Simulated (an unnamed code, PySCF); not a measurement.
Species: C4H4O, charge 0, singlet. C4H4O (SMILES c1ccoc1).
B3LYP-D3(BJ)/def2-TZVP minimum from the unnamed code:
```
C
C 1 1.3552
O 2 1.3615 1 110.34
C 3 1.3615 2 106.94 1 0.00
C 4 1.3552 3 110.34 2 0.00
H 4 1.0753 5 133.63 1 -180.00
H 2 1.0753 1 133.63 5 -180.00
H 5 1.0766 4 126.47 6 0.00
H 1 1.0766 2 126.47 7 0.00
```
Charge 0, spin multiplicity 1.

Total energies in hartree (unnamed code). UHF or UKS for unpaired electrons; spin-orbit terms are left out. Cores are frozen in correlated methods. No relativity. Where a partner has so few electrons that a lower coupled-cluster level is exact, that level stands in. The restricted determinant of C4H4O (c1ccoc1, singlet) is unstable towards broken spin symmetry in at least one set run.

```tsv
species	HF/cc-pVTZ	CCSD(T)/cc-pVTZ	HF/cc-pVQZ	CCSD(T)/cc-pVQZ	CCSD(T)/cc-pVDZ	CCSDT(Q)/cc-pVDZ
1: C4H4O (SMILES c1ccoc1)	-228.70716	-229.63483	-228.72267	-229.70254	-229.40730	-229.41021
2: O (triplet)	-74.81176	-74.97396	-74.81729	-74.99357	-74.90995	-74.91013
3: C (triplet)	-37.69157	-37.78076	-37.69331	-37.78654	-37.76038	-37.76071
4: H (doublet)	-0.49981	-0.49981	-0.49995	-0.49995	-0.49928	-0.49928
```

Work out the enthalpy of formation at 298 K (by atomisation, with rigid-rotor harmonic-oscillator terms from PySCF's Hessian at B3LYP-D3(BJ)/def2-TZVP and the atoms' measured values of the G2/97 table; no spin-orbit terms) in kcal/mol: take Hartree-Fock from cc-pVQZ, extrapolate the CCSD(T) correlation energy as X^-3 (X = 3, 4), and add CCSDT(Q) - CCSD(T) in cc-pVDZ. The further terms named in the bracket sum to +1.57144 hartree. 1 hartree = 627.51 kcal/mol.


Species 1: correlation (64·(-0.97987) - 27·(-0.92767))/37 = -1.01796; step -0.00291; E1 = -228.72267 + (-1.01796) + (-0.00291) = -229.74354
Species 2: correlation (64·(-0.17628) - 27·(-0.16220))/37 = -0.18655; step -0.00018; E2 = -74.81729 + (-0.18655) + (-0.00018) = -75.00402
Species 3: correlation (64·(-0.09323) - 27·(-0.08919))/37 = -0.09618; step -0.00033; E3 = -37.69331 + (-0.09618) + (-0.00033) = -37.78982
Species 4: correlation (64·(0.00000) - 27·(0.00000))/37 = 0.00000; step +0.00000; E4 = -0.49995 + (0.00000) + (+0.00000) = -0.49995
+1·E1 -1·E2 -4·E3 -4·E4 +1.57144 = -0.00900 hartree = -5.6 kcal/mol. Measured: -8.3 kcal/mol, -34.7 kJ/mol (G2/97 table in ASE (Curtiss et al.)); atomic spin-orbit terms, which the calculations lack, would raise the computed values. The composite differs from it by +2.7 kcal/mol; core, relativistic and spin-orbit terms are not in it. Furan is a rigid ring with no other conformer; correlating the cores would bind the molecule more strongly against its atoms and so lower the computed value.
